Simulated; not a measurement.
# AlSiH5 (singlet): wB97M-V, B2PLYP over a scan of the distance Al1–H4 along a hydrogen transfer, cc-pVDZ, part 2 of 3

Gaussian basis; cc-pVDZ, all electrons in the functionals, frozen cores in the correlation of double hybrids and RPA. The steps go on from the part before.

## 8. wB97M-V, 2.226 Å

File in.yaml:

```yaml
crystal:
  periodic: [false, false, false]
  atoms:
    - {symbol: Al, position_ang: [-1.995399, 0.029322, 0.000000]}
    - {symbol: H, position_ang: [-2.788322, 1.402706, 0.000000]}
    - {symbol: H, position_ang: [-2.788323, -1.344062, 0.000000]}
    - {symbol: H, position_ang: [0.230601, 0.029322, 0.000000]}
    - {symbol: Si, position_ang: [1.926601, 0.029322, 0.000000]}
    - {symbol: H, position_ang: [2.538781, -0.844962, 1.090012]}
    - {symbol: H, position_ang: [2.538781, -0.844962, -1.090012]}
basis:
  gaussian: {orbitals: cc-pVDZ}
magnetization: {spin_polarized: true, initial_magnetization: 0}
hamiltonian: {xc: {name: wB97M-V}}
output: {forces: true, orbitals: {seedname: orbitals}}
```

Launch:

```bash
dft run in.yaml --threads 1 --pin off --events-out ev --progress --plain --max-ram 2393MiB
```

What it wrote:

```text
Functional definition: wB97M-V
  name "wB97M-V"
  cite "Mardirossian & Head-Gordon, J. Chem. Phys. 144, 214110 (2016) doi:10.1063/1.4952647"
  cite "Becke, J. Chem. Phys. 107, 8554 (1997) doi:10.1063/1.475007"
  cite "Vydrov & Van Voorhis, J. Chem. Phys. 133, 244103 (2010) doi:10.1063/1.3521275"
  # Of w^i u^j: cxij and so on, Table III.
  parameter omega = 0.3/bohr
  parameter cx = 0.15
  parameter cx01 = 1.007
  parameter cx10 = 0.259
  parameter css00 = 0.443
  parameter css04 = -1.437
  parameter css10 = -4.535
  parameter css20 = -3.390
  parameter css43 = 4.278
  parameter cos00 = 1.000
  parameter cos10 = 1.358
  parameter cos20 = 2.924
  parameter cos21 = -8.812
  parameter cos60 = -1.390
  parameter cos61 = 9.142
  parameter b = 6.0
  parameter c = 0.01
  gx(w, u) = 1 - cx + cx01*u + cx10*w
  gss(w, u) = css00 + css04*u^4 + css10*w + css20*w^2 + css43*w^4*u^3
  gos(w, u) = cos00 + cos10*w + (cos20 + cos21*u)*w^2 + (cos60 + cos61*u)*w^6
  exchange = spin_sum(e_x_unif_sr(omega)*gx(b97_w, b97_u_x)) + cx*exact_x_sr(omega) + exact_x_lr(omega)
  correlation = spin_sum(e_c_pw_mod_same_spin*gss(b97_w, b97_u_same))
      + integral(e_c_pw_mod_opposite_spin*gos(b97_w_opposite, b97_u_opposite)) + vv10(b, c)
578 factors; integrals over basis functions are off by at most 1.4e-3 eV
229 factors; integrals over basis functions are off by at most 1.1e-5 eV
mean field evaluation 1: about -14548.8886 eV, gradient 9.0e0 eV
mean field evaluation 2: about -14549.7159 eV, gradient 5.7e0 eV
mean field evaluation 4: about -14550.0342 eV, gradient 3.0e-1 eV
mean field evaluation 8: about -14550.0676 eV, gradient 4.5e-2 eV
mean field evaluation 16: about -14550.0677 eV, gradient 3.7e-5 eV
mean field evaluation 32: about -14550.0814 eV, gradient 3.9e-1 eV
mean field -14550.08551759 eV, -534.7057803691 hartree, gradient 2.6e-5 eV, S^2 0.266815; 4 other end points of the search recorded, 0 dependent functions left out
the calculation of the forces begins
reference -14550.08557064 eV, -534.7057823187 hartree; 16, 16 occupied and 45, 45 virtual orbitals, 578 factors
Total energy: -14550.08557064 eV, -534.7057823187 hartree
Atom 0 at    -1.995399     0.029322     0.000000 Å, force     0.993807    -0.319436     0.000000 eV/Å
Atom 1 at    -2.788322     1.402706     0.000000 Å, force     0.195050     0.089563     0.000000 eV/Å
Atom 2 at    -2.788323    -1.344062     0.000000 Å, force     0.069896    -0.039583    -0.000000 eV/Å
Atom 3 at     0.230601     0.029322     0.000000 Å, force    -0.929833    -0.028524    -0.000000 eV/Å
Atom 4 at     1.926601     0.029322     0.000000 Å, force     0.678400     0.319181     0.000000 eV/Å
Atom 5 at     2.538781    -0.844962     1.090012 Å, force    -0.503660    -0.010601     0.224000 eV/Å
Atom 6 at     2.538781    -0.844962    -1.090012 Å, force    -0.503660    -0.010601    -0.224000 eV/Å
Dipole moment:    -0.587226     0.059558    -0.000000 e Å
```

It took 17 s on 1 thread of AMD EPYC 9B14, shared host; peak memory 0.28 GiB.

From the report: ⟨S²⟩ of the determinant 0.267 (pure singlet: 0.00).

From 1.970 Å: +8.6 kcal/mol.

## 9. wB97M-V, 2.354 Å

File in.yaml:

```yaml
crystal:
  periodic: [false, false, false]
  atoms:
    - {symbol: Al, position_ang: [-1.997546, 0.029322, 0.000000]}
    - {symbol: H, position_ang: [-2.790469, 1.402706, 0.000000]}
    - {symbol: H, position_ang: [-2.790469, -1.344062, 0.000000]}
    - {symbol: H, position_ang: [0.356454, 0.029322, 0.000000]}
    - {symbol: Si, position_ang: [1.924454, 0.029322, 0.000000]}
    - {symbol: H, position_ang: [2.536635, -0.844962, 1.090012]}
    - {symbol: H, position_ang: [2.536635, -0.844962, -1.090012]}
basis:
  gaussian: {orbitals: cc-pVDZ}
magnetization: {spin_polarized: true, initial_magnetization: 0}
hamiltonian: {xc: {name: wB97M-V}}
output: {forces: true, orbitals: {seedname: orbitals}}
```

The command is unchanged.

What it wrote:

```text
Functional definition: wB97M-V
  name "wB97M-V"
  cite "Mardirossian & Head-Gordon, J. Chem. Phys. 144, 214110 (2016) doi:10.1063/1.4952647"
  cite "Becke, J. Chem. Phys. 107, 8554 (1997) doi:10.1063/1.475007"
  cite "Vydrov & Van Voorhis, J. Chem. Phys. 133, 244103 (2010) doi:10.1063/1.3521275"
  # Of w^i u^j: cxij and so on, Table III.
  parameter omega = 0.3/bohr
  parameter cx = 0.15
  parameter cx01 = 1.007
  parameter cx10 = 0.259
  parameter css00 = 0.443
  parameter css04 = -1.437
  parameter css10 = -4.535
  parameter css20 = -3.390
  parameter css43 = 4.278
  parameter cos00 = 1.000
  parameter cos10 = 1.358
  parameter cos20 = 2.924
  parameter cos21 = -8.812
  parameter cos60 = -1.390
  parameter cos61 = 9.142
  parameter b = 6.0
  parameter c = 0.01
  gx(w, u) = 1 - cx + cx01*u + cx10*w
  gss(w, u) = css00 + css04*u^4 + css10*w + css20*w^2 + css43*w^4*u^3
  gos(w, u) = cos00 + cos10*w + (cos20 + cos21*u)*w^2 + (cos60 + cos61*u)*w^6
  exchange = spin_sum(e_x_unif_sr(omega)*gx(b97_w, b97_u_x)) + cx*exact_x_sr(omega) + exact_x_lr(omega)
  correlation = spin_sum(e_c_pw_mod_same_spin*gss(b97_w, b97_u_same))
      + integral(e_c_pw_mod_opposite_spin*gos(b97_w_opposite, b97_u_opposite)) + vv10(b, c)
578 factors; integrals over basis functions are off by at most 1.2e-3 eV
229 factors; integrals over basis functions are off by at most 1.1e-5 eV
mean field evaluation 1: about -14548.3708 eV, gradient 9.7e0 eV
mean field evaluation 2: about -14549.1542 eV, gradient 8.1e0 eV
mean field evaluation 4: about -14549.8137 eV, gradient 4.0e-1 eV
mean field evaluation 8: about -14549.8490 eV, gradient 5.5e-2 eV
mean field evaluation 16: about -14549.8491 eV, gradient 3.7e-5 eV
mean field evaluation 32: about -14549.8396 eV, gradient 3.0e0 eV
mean field evaluation 64: about -14548.8968 eV, gradient 4.5e0 eV
mean field -14550.00419161 eV, -534.7027916944 hartree, gradient 2.2e-5 eV, S^2 0.630415; 6 other end points of the search recorded, 0 dependent functions left out
the calculation of the forces begins
reference -14550.00424424 eV, -534.7027936286 hartree; 16, 16 occupied and 45, 45 virtual orbitals, 578 factors
Total energy: -14550.00424424 eV, -534.7027936286 hartree
Atom 0 at    -1.997546     0.029322     0.000000 Å, force     0.516829    -0.262154     0.000000 eV/Å
Atom 1 at    -2.790469     1.402706     0.000000 Å, force     0.028362     0.152522     0.000000 eV/Å
Atom 2 at    -2.790469    -1.344062     0.000000 Å, force    -0.067251    -0.107197    -0.000000 eV/Å
Atom 3 at     0.356454     0.029322     0.000000 Å, force    -0.580238     0.123816     0.000000 eV/Å
Atom 4 at     1.924454     0.029322     0.000000 Å, force     1.066117    -0.484671    -0.000000 eV/Å
Atom 5 at     2.536635    -0.844962     1.090012 Å, force    -0.481909     0.288842     0.244852 eV/Å
Atom 6 at     2.536635    -0.844962    -1.090012 Å, force    -0.481909     0.288842    -0.244852 eV/Å
Dipole moment:    -0.305356     0.097390     0.000000 e Å
```

It took 21 s on 1 thread of AMD EPYC 9B14, shared host; peak memory 0.28 GiB.

From the report: ⟨S²⟩ of the determinant 0.630 (pure singlet: 0.00). The determinant is far from a pure spin state, so its energy mixes those of several spin states (harmless only where they are near-degenerate, as at dissociation).

From 1.970 Å: +10.5 kcal/mol.

## 10. wB97M-V, 2.482 Å

File in.yaml:

```yaml
crystal:
  periodic: [false, false, false]
  atoms:
    - {symbol: Al, position_ang: [-1.999692, 0.029322, 0.000000]}
    - {symbol: H, position_ang: [-2.792615, 1.402706, 0.000000]}
    - {symbol: H, position_ang: [-2.792616, -1.344062, 0.000000]}
    - {symbol: H, position_ang: [0.482308, 0.029322, 0.000000]}
    - {symbol: Si, position_ang: [1.922308, 0.029322, 0.000000]}
    - {symbol: H, position_ang: [2.534488, -0.844962, 1.090012]}
    - {symbol: H, position_ang: [2.534488, -0.844962, -1.090012]}
basis:
  gaussian: {orbitals: cc-pVDZ}
magnetization: {spin_polarized: true, initial_magnetization: 0}
hamiltonian: {xc: {name: wB97M-V}}
output: {forces: true, orbitals: {seedname: orbitals}}
```

The command is unchanged.

What it wrote:

```text
Functional definition: wB97M-V
  name "wB97M-V"
  cite "Mardirossian & Head-Gordon, J. Chem. Phys. 144, 214110 (2016) doi:10.1063/1.4952647"
  cite "Becke, J. Chem. Phys. 107, 8554 (1997) doi:10.1063/1.475007"
  cite "Vydrov & Van Voorhis, J. Chem. Phys. 133, 244103 (2010) doi:10.1063/1.3521275"
  # Of w^i u^j: cxij and so on, Table III.
  parameter omega = 0.3/bohr
  parameter cx = 0.15
  parameter cx01 = 1.007
  parameter cx10 = 0.259
  parameter css00 = 0.443
  parameter css04 = -1.437
  parameter css10 = -4.535
  parameter css20 = -3.390
  parameter css43 = 4.278
  parameter cos00 = 1.000
  parameter cos10 = 1.358
  parameter cos20 = 2.924
  parameter cos21 = -8.812
  parameter cos60 = -1.390
  parameter cos61 = 9.142
  parameter b = 6.0
  parameter c = 0.01
  gx(w, u) = 1 - cx + cx01*u + cx10*w
  gss(w, u) = css00 + css04*u^4 + css10*w + css20*w^2 + css43*w^4*u^3
  gos(w, u) = cos00 + cos10*w + (cos20 + cos21*u)*w^2 + (cos60 + cos61*u)*w^6
  exchange = spin_sum(e_x_unif_sr(omega)*gx(b97_w, b97_u_x)) + cx*exact_x_sr(omega) + exact_x_lr(omega)
  correlation = spin_sum(e_c_pw_mod_same_spin*gss(b97_w, b97_u_same))
      + integral(e_c_pw_mod_opposite_spin*gos(b97_w_opposite, b97_u_opposite)) + vv10(b, c)
577 factors; integrals over basis functions are off by at most 1.3e-3 eV
229 factors; integrals over basis functions are off by at most 1.3e-5 eV
mean field evaluation 1: about -14547.7014 eV, gradient 1.0e1 eV
mean field evaluation 2: about -14548.1754 eV, gradient 1.1e1 eV
mean field evaluation 4: about -14549.4734 eV, gradient 5.5e-1 eV
mean field evaluation 8: about -14549.5113 eV, gradient 6.4e-2 eV
mean field evaluation 16: about -14549.5114 eV, gradient 3.6e-5 eV
mean field evaluation 32: about -14549.8216 eV, gradient 4.2e-1 eV
mean field -14549.86836222 eV, -534.6978000564 hartree, gradient 1.3e-5 eV, S^2 0.806479; 5 other end points of the search recorded, 0 dependent functions left out
the calculation of the forces begins
reference -14549.86841463 eV, -534.6978019827 hartree; 16, 16 occupied and 45, 45 virtual orbitals, 577 factors
Total energy: -14549.86841463 eV, -534.6978019827 hartree
Atom 0 at    -1.999692     0.029322     0.000000 Å, force     0.274407    -0.209493     0.000000 eV/Å
Atom 1 at    -2.792615     1.402706     0.000000 Å, force    -0.079696     0.187763     0.000000 eV/Å
Atom 2 at    -2.792616    -1.344062     0.000000 Å, force    -0.149724    -0.147712     0.000000 eV/Å
Atom 3 at     0.482308     0.029322     0.000000 Å, force    -1.832226     0.211433    -0.000000 eV/Å
Atom 4 at     1.922308     0.029322     0.000000 Å, force     2.710120    -0.980784     0.000000 eV/Å
Atom 5 at     2.534488    -0.844962     1.090012 Å, force    -0.461441     0.469396     0.254899 eV/Å
Atom 6 at     2.534488    -0.844962    -1.090012 Å, force    -0.461441     0.469396    -0.254899 eV/Å
Dipole moment:    -0.124675     0.116922    -0.000000 e Å
```

It took 18 s on 1 thread of AMD EPYC 9B14, shared host; peak memory 0.29 GiB.

From the report: ⟨S²⟩ of the determinant 0.806 (pure singlet: 0.00). The determinant is far from a pure spin state, so its energy mixes those of several spin states (harmless only where they are near-degenerate, as at dissociation).

From 1.970 Å: +13.6 kcal/mol.

## 11. B2PLYP, 1.475 Å

File in.yaml:

```yaml
crystal:
  periodic: [false, false, false]
  atoms:
    - {symbol: Al, position_ang: [-1.982805, 0.029322, 0.000000]}
    - {symbol: H, position_ang: [-2.775729, 1.402706, 0.000000]}
    - {symbol: H, position_ang: [-2.775729, -1.344062, 0.000000]}
    - {symbol: H, position_ang: [-0.507805, 0.029322, 0.000000]}
    - {symbol: Si, position_ang: [1.939195, 0.029322, 0.000000]}
    - {symbol: H, position_ang: [2.551375, -0.844962, 1.090012]}
    - {symbol: H, position_ang: [2.551375, -0.844962, -1.090012]}
basis:
  gaussian: {orbitals: cc-pVDZ}
magnetization: {spin_polarized: true, initial_magnetization: 0}
hamiltonian: {xc: {name: B2PLYP}}
correlation: {electrons: outside_noble_gas}
```

Launched as before.

What it wrote (excerpt; [...] marks lines left out):

```text
Functional definition: B2PLYP
  name "B2PLYP"
  cite "Grimme, J. Chem. Phys. 124, 034108 (2006) doi:10.1063/1.2148954"
  cite "Becke, Phys. Rev. A 38, 3098 (1988) doi:10.1103/PhysRevA.38.3098"
  cite "Lee, Yang & Parr, Phys. Rev. B 37, 785 (1988) doi:10.1103/PhysRevB.37.785"
[...]
579 factors; integrals over basis functions are off by at most 1.1e-3 eV
[...]
mean field -14543.79927001 eV, -534.4747650317 hartree, gradient 7.9e-7 eV, S^2 0.000000; 2 other end points of the search recorded, 0 dependent functions left out
10 core orbitals not correlated: weight in the atoms' cores, before any rotation towards them, 1.000 or more for the frozen orbitals, at most 0.000 for the correlated occupied ones
reference -14543.79945403 eV, -534.4747717941 hartree; 6, 6 occupied and 45, 45 virtual orbitals, 579 factors
second order -5.78944821 eV of doubles, -0.00000000 eV of singles
Total energy: -14545.36260504 eV, -534.5322165344 hartree
```

Wall time 2.8 s (1 thread of AMD EPYC 9B14, shared host).

From the report: ⟨S²⟩ of the determinant 0.000 (pure singlet: 0.00).

## 12. B2PLYP, 1.586 Å

File in.yaml:

```yaml
crystal:
  periodic: [false, false, false]
  atoms:
    - {symbol: Al, position_ang: [-1.984664, 0.029322, 0.000000]}
    - {symbol: H, position_ang: [-2.777588, 1.402706, 0.000000]}
    - {symbol: H, position_ang: [-2.777588, -1.344062, 0.000000]}
    - {symbol: H, position_ang: [-0.398817, 0.029322, 0.000000]}
    - {symbol: Si, position_ang: [1.937336, 0.029322, 0.000000]}
    - {symbol: H, position_ang: [2.549516, -0.844962, 1.090012]}
    - {symbol: H, position_ang: [2.549516, -0.844962, -1.090012]}
basis:
  gaussian: {orbitals: cc-pVDZ}
magnetization: {spin_polarized: true, initial_magnetization: 0}
hamiltonian: {xc: {name: B2PLYP}}
correlation: {electrons: outside_noble_gas}
```

Launched as before.

What it wrote (excerpt; [...] marks lines left out):

```text
Functional definition: B2PLYP
  name "B2PLYP"
  cite "Grimme, J. Chem. Phys. 124, 034108 (2006) doi:10.1063/1.2148954"
  cite "Becke, Phys. Rev. A 38, 3098 (1988) doi:10.1103/PhysRevA.38.3098"
  cite "Lee, Yang & Parr, Phys. Rev. B 37, 785 (1988) doi:10.1103/PhysRevB.37.785"
[...]
579 factors; integrals over basis functions are off by at most 1.1e-3 eV
[...]
mean field -14543.90045140 eV, -534.4784833791 hartree, gradient 2.9e-6 eV, S^2 0.000000; 2 other end points of the search recorded, 0 dependent functions left out
10 core orbitals not correlated: weight in the atoms' cores, before any rotation towards them, 1.000 or more for the frozen orbitals, at most 0.000 for the correlated occupied ones
reference -14543.90063532 eV, -534.4784901380 hartree; 6, 6 occupied and 45, 45 virtual orbitals, 579 factors
second order -5.82818520 eV of doubles, -0.00000000 eV of singles
Total energy: -14545.47424532 eV, -534.5363192390 hartree
```

Run time: 2.7 s. Hardware: 1 thread of AMD EPYC 9B14, shared host.

From the report: ⟨S²⟩ of the determinant 0.000 (pure singlet: 0.00).

(Continued in part 3 of 3.)
